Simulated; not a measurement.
In the unnamed program at the PBE level (PAW), InSb in the zinc blende structure (F-43m) relaxes to a = 6.635 Å. Sb has 4 nearest neighbours from 2.87 Å (tetrahedral); In has 4 nearest neighbours from 2.87 Å (tetrahedral). Its formation energy from the elements is -0.13 eV/atom, with no fitted shifts.

Electronic character: no gap, with almost no states at the Fermi level (zero-gap or semimetallic). The screened hybrid HSE06 puts the gap at 0.04 eV (a hybrid on a coarse mesh can open a false gap in a semimetal). Gap from PBE with spin–orbit coupling: none (metallic).

An equation-of-state fit gives a bulk modulus of 36.7 GPa. The relaxed-ion elastic constants in GPa are C11 = 54.2, C12 = 27.9, C44 = 25.3. The elastic constants imply a Debye temperature near 190 K. The phonon dispersion is stable (no imaginary branch). The highest mode at Γ lies at 164 cm^-1. Bader charges are Sb -0.46, In +0.46 e.

Measured, for comparison: gap (eV) 0.26 [E0, Γ; static lattice; as given in arXiv:2302.06325] against 0.00 (0.00 with spin–orbit coupling); a (Å) 6.468 [static lattice; 0 K; as given in Daniel Mejia-Rodriguez, S. B. Trickey, Physical review. B. (2018), arXiv:1807.09216] against 6.635; B₀ (GPa) 46.1 [static lattice; 0 K; as given in Daniel Mejia-Rodriguez, S. B. Trickey, Physical review. B. (2018), arXiv:1807.09216] against 36.7. The calculation is for a static lattice.

The PBE relaxation kept the symmetry of its start. As this level gives no gap, shear constants depend on the k-mesh and smearing (Fermi–Dirac, 0.1 eV here). As this level gives no gap, phonon frequencies hold no LO–TO term and depend on the k-mesh and smearing (Fermi–Dirac, 0.1 eV here). The references are the lowest solids computed at this level, not always the standard phases. Scalar-relativistic: spin–orbit coupling is off unless named, which matters more the heavier the elements.

Potentials: the later of the program's two PAW sets.
